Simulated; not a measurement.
TiSi$_{2}$ in space group Fddd (No. 70; Si on 16f, Ti on 8a), PBEsol (plane waves, PAW), all energies at zero smearing, with the estimated change up to a 700 eV cutoff added, with one set of potentials and settings (totals compare only within such a set). Cell of 6 atoms (4 Si, 2 Ti): -7437.791 eV.

```json
[
 {"element": "Si", "reference phase": "Fd-3m, 2 atoms in the cell", "E (eV/atom)": "-621.4920"},
 {"element": "Ti", "reference phase": "P6/mmm, 3 atoms in the cell", "E (eV/atom)": "-2473.9117"}
]
```

Formation energy per atom, worked out: (-7437.791 − 4×(-621.4920) − 2×(-2473.9117))/6 = -0.667 eV/atom (-64 kJ per mol of atoms), at 0 K, without zero-point energy or fitted corrections.

Measured, for comparison: ΔH_f (eV/atom) -0.59 [room temperature; 298 K; as given in Amanda Wang, Ryan Kingsbury, Matthew McDermott et al., Scientific Reports (2021), doi:10.1038/s41598-021-94550-5] against -0.67. The calculation is for a static lattice.

The PBEsol relaxation kept the symmetry of its start. The run is not spin-polarised. The references are the lowest solids computed at this level, not always the standard phases.

Potentials: the later of the program's two PAW sets.
